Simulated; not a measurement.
Results of LC-ωPBE (PAW) for rock-salt ScN.

Settings: plane-wave cutoff 460 eV, 10×10×10 k mesh, Fermi–Dirac smearing 0.01 eV, scalar-relativistic PAW data made under PBE.

A third-order Birch–Murnaghan fit to the energies gives V0 = 11.233 Å³/atom, B0 = 229 GPa, B′ = 4.0.

```tsv
V (Å³/atom)	P (GPa)
10.674	?
10.955	6.03
11.188	0.92
11.517	?
11.798	?
```

### Question
Estimate the withheld pressures from this fit; the answers are the runs' own values.

### Answer

- 10.674, P (GPa): 12.93
- 11.517, P (GPa): -5.44
- 11.798, P (GPa): -10.20

The formula P = (3/2) B0 (x^(7/3) − x^(5/3)) [1 + (3/4)(B′ − 4)(x^(2/3) − 1)] with x = V0/V meets the computed pressures within 0.02 GPa when these rounded values are put in.

Measured, for comparison: equilibrium volume per atom 11.40 Å³/atom (room temperature, not corrected to a static lattice; as tabulated in Ekuma et al. (2012), arXiv:1206.4277). Computed (rounded) less measured: equilibrium volume per atom -1.5 %. A static lattice is as a rule a little smaller and stiffer than an uncorrected measurement, which narrows the difference in the equilibrium volume per atom and would widen misses of the other sign.
